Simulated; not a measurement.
# CdIn2Te4: computed property card

CdIn2Te4:
```
CdIn2Te4
1.0
   -3.18068     3.18068     6.29058
    3.18068    -3.18068     6.29058
    3.18068     3.18068    -6.29058
Cd In Te
1 2 4
Cartesian
  0.00000   0.00000   0.00000
  0.00000   0.00000   6.29058
  3.18068   0.00000   3.14529
  1.70386  -1.44575   8.00315
  1.73493   1.47682  -1.71257
  1.47682   4.62643   1.71257
  1.44575   1.70386   4.57802
```

Space group I-4 (No. 82); conventional cell a = 6.361 Å, b = 6.361 Å, c = 12.581 Å, α = 90.00°, β = 90.00°, γ = 90.00°.

Method: DFT-r²SCAN with PAW potentials. The cell and atoms are relaxed at this level. Other levels are named where they apply.

### Cell and energy

| Quantity | Value |
|---|---|
| Volume per atom | 36.37 Å³ |
| Density | 5.56 g/cm³ |
| Formation energy from the elements (no fitted shifts) | -49 kJ/mol-atom |

### Electronic structure

| Quantity | Value |
|---|---|
| Band gap | 1.35 eV (direct) |
| Valence-band maximum | at Γ |
| Conduction-band minimum | at Γ |
| Electron effective mass | 0.12, 0.12, 0.16 mₑ (principal values) |
| Hole effective mass, band 1 of 2 at the edge | 0.59 along x, 0.55 along z (mₑ) |
| Hole effective mass, band 2 of 2 at the edge | 0.12 along x, 0.55 along z (mₑ) |
| HSE06 gap on the r²SCAN cell | 1.66 eV |
| Gap with spin–orbit coupling | 1.08 eV |

### Mechanics

| Property | Value |
|---|---|
| Bulk modulus (Birch–Murnaghan fit) | 25.4 GPa |
| Pressure derivative B′ | 5.3 |

### Charges

| Item | Result |
|---|---|
| Bader charges | Cd +0.59, In +0.82, Te -0.56 e |

Measured values beside these (the calculation is for a static lattice, so differences also hold thermal and zero-point effects unless the basis says static lattice):

```tsv
quantity	measured	r²SCAN	basis and source
gap (eV)	1.26	1.35 (1.08 with spin–orbit coupling); HSE06 1.66	temperature not stated; as given in Sangtae Kim, Miso Lee, Changho Hong et al., Scientific Data (2020), doi:10.1038/s41597-020-00723-8
```

The first step of the workflow began from a Materials Project structure, measured or hypothetical; the Crystallography Open Database files this formula in space group No. 82, but the cells were not matched. Its standing as an ambient phase is unchecked. The r²SCAN relaxation kept the symmetry of its start; its stability against distortions is not shown here. The references are the lowest solids computed at this level, not always the standard phases. Spin–orbit coupling is left out wherever it is not named.

Potentials: the later of the program's two PAW sets.
